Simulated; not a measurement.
GaSb (zinc blende, space group No. 216), r²SCAN in a plane-wave PAW code, all energies at zero smearing, with the estimated change up to a 700 eV cutoff added, with one set of potentials and settings (totals compare only within such a set). Cell of 2 atoms (1 Sb, 1 Ga): -10289.862 eV.

| element | reference phase | E (eV/atom) |
|---|---|---|
| Sb | R-3m, 2 atoms in the cell | -6499.1272 |
| Ga | Cmce, 4 atoms in the cell | -3790.2689 |

Formation energy per atom, worked out: (-10289.862 − 1×(-6499.1272) − 1×(-3790.2689))/2 = -0.233 eV/atom (-22 kJ per mol of atoms), at 0 K, without zero-point energy or fitted corrections.

Measured, for comparison: ΔH_f (eV/atom) -0.22 [room temperature; 298 K; as given in Yubo Zhang, Daniil A. Kitchaev, Julia Yang et al., npj Computational Materials (2018), doi:10.1038/s41524-018-0065-z] against -0.23. The calculation is for a static lattice.

Space group F-43m (zinc blende). Symmetry was held in the r²SCAN relaxation. The references are the lowest solids computed at this level, not always the standard phases. Scalar-relativistic: spin–orbit coupling is off unless named, which matters more the heavier the elements.

Potentials: the later of the program's two PAW sets.
